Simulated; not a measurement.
A short materials screen. The layers that confine heat around a phase-change memory cell, and thermal barrier coatings, want the lowest attainable thermal conductivity.

sapphire serves as the reference. High-temperature limit of the Cahill–Pohl model. A layer 5 nm thick carries 3 GW/m².

Methods, by column: v_l, v_t, Young's modulus: r²SCAN, elastic tensor, Hill average; volume per atom: r²SCAN, relaxed cell; gap: r²SCAN.

Started from generated or typed cells, with no claim that the phase is known: MgS (wurtzite); MgSe (zinc blende). Runs started from generated or typed cells of the structure named: CdS; GaN. No claim is made that these are known or stable phases: Zn2SeS (R3m, hR4). Over 15 meV/atom above the lowest phase of their formula at hand: MgS (wurtzite) (22 meV/atom, r²SCAN). Spin–orbit coupling is left out unless named; in separate runs it moves the gap by Zn2SeS (R3m, hR4) −0.11 eV (PBEsol), MgSe (zinc blende) −0.12 eV (r²SCAN); it moves the gap of CdS, GaN by under 0.05 eV.

```csv
crystal,v_l (km/s),v_t (km/s),V (Å³/atom),Young's modulus (GPa),E_g (eV),measured κ near 300 K (W/(m·K))
KMgF3 (cubic perovskite),6.80,4.03,12.62,127,8.30,–
MgS (wurtzite),6.52,3.18,22.68,56.2,4.15,–
CdS (wurtzite),4.19,1.89,25.40,46.3,1.63,16
"Zn2SeS (R3m, hR4)",4.91,2.62,21.12,85.0,2.04,–
"sapphire (α-Al2O3), reference",10.93,6.43,8.50,408,7.14,–
MgF2 (rutile),7.48,4.15,10.85,140,8.07,–
GaN (wurtzite),7.56,4.32,11.37,287,2.35,210
MgSe (zinc blende),4.74,2.33,26.29,47.5,3.33,–
```

Model: κ_min = k_B n^(2/3)(v_l + 2v_t)/2.48 = 0.5567 (v_l + 2v_t)/V^(2/3); drop = flux × thickness/κ_min; relative value = κ_min/κ_min,ref.

### Question
Compute κ_min, temperature drop and relative κ_min for KMgF3, showing the steps.

### Answer

- κ_min = 0.5567 × (6.80 + 2 × 4.03)/12.62^(2/3) = 1.526 W/(m·K)
- temperature drop: 3 GW/m² × 5 nm/1.526 = 9.8 K
- relative κ_min: 1.526/3.180 = 0.48

### Question
Rank all rows by relative κ_min, lowest first.

### Answer
The same steps for every row:

```tsv
crystal	κ_min (W/(m·K))	temperature drop (K)	κ_min (relative)
KMgF3 (cubic perovskite)	1.526	9.8	0.48
MgS (wurtzite)	0.895	17	0.28
CdS (wurtzite)	0.513	29	0.16
Zn2SeS (R3m, hR4)	0.740	20	0.23
sapphire (α-Al2O3), reference	3.180	4.7	1.00
MgF2 (rutile)	1.792	8.4	0.56
GaN (wurtzite)	1.784	8.4	0.56
MgSe (zinc blende)	0.592	25	0.19
```

In order of relative κ_min, lowest first: CdS (0.16 ± 0.0036), MgSe (zinc blende) (0.19 ± 0.0041), Zn2SeS (R3m, hR4) (0.23 ± 0.0052), MgS (wurtzite) (0.28 ± 0.0063), KMgF3 (0.48 ± 0.011), GaN (0.56 ± 0.012) ≈ MgF2 (0.56 ± 0.013), sapphire (1.00 ± 0.022). The ± follows from allowances picked for this note (v_l 3 %, v_t 3 %, volume per atom 1 %), carried to first order and added in quadrature, each row's own inputs moving alone; ≈ joins neighbours closer than their two ± added in quadrature. On this figure 7 of 7 candidates do clearly better than the reference.

### Question
How does κ_min vary with Young's modulus across these crystals?

### Answer
κ_min rises with Young's modulus in these rows (rank correlation 0.95 over 8 rows). The usual reason: stiff bonds mean fast sound.

κ_min estimates the floor for disordered forms near or above the Debye temperature; it is no prediction for the crystal, which as a rule conducts more, and far more where bonds are stiff. Only crystals with gaps over 1.2 eV at this level were drawn, so that electrons carry little heat when undoped. Where several phases of a formula are at hand, those over 0.1 eV/atom above the lowest were not drawn (by r²SCAN where it compared them, else by the largest value; a layered or molecular lowest phase counts only with a dispersion term); other phases could lie lower still. Crystals of Pb, Bi, Tl or Hg, those whose gap spin–orbit coupling moves by over 0.3 eV, and those of Te, I or Sb with no such test at hand were not drawn. Rows were sampled with a lean to familiar crystals, related or not, whatever their agreement with measurement; tables with many equal figures were not kept. Limits of the draw: no hydrogen; for moduli and speeds, an anisotropy index under 2.5, no layered crystals; no unfamiliar magnets, and cubic perovskites only if shown or known to be stable. As a rule kept out of such tables: 4f compounds, open-shell compounds run without a Hubbard term, cells found unstable in the tests at hand, cells close to a higher symmetry, and runs set to a pressure or over 12 % in volume from the crystal's fullest run. A dash marks a value that is not given here.

A measured value of the kinds listed is shown where the reference table holds a checked lead value of that kind for the structure, not marked there as doubtful, approximate or recalled, whatever its agreement with ours; values from the Materials Project, the COD, web pages and sources after 2024 are not used, and direct gaps only where our runs find the gap direct. Sources of the measured entries: CdS κ near 300 K (lattice; room temperature; 300 K), GaN κ near 300 K (lattice; room temperature; 300 K), as given in Toher et al. 2017, arXiv:1611.05714. Differences from them hold thermal and zero-point effects unless the basis says static lattice.
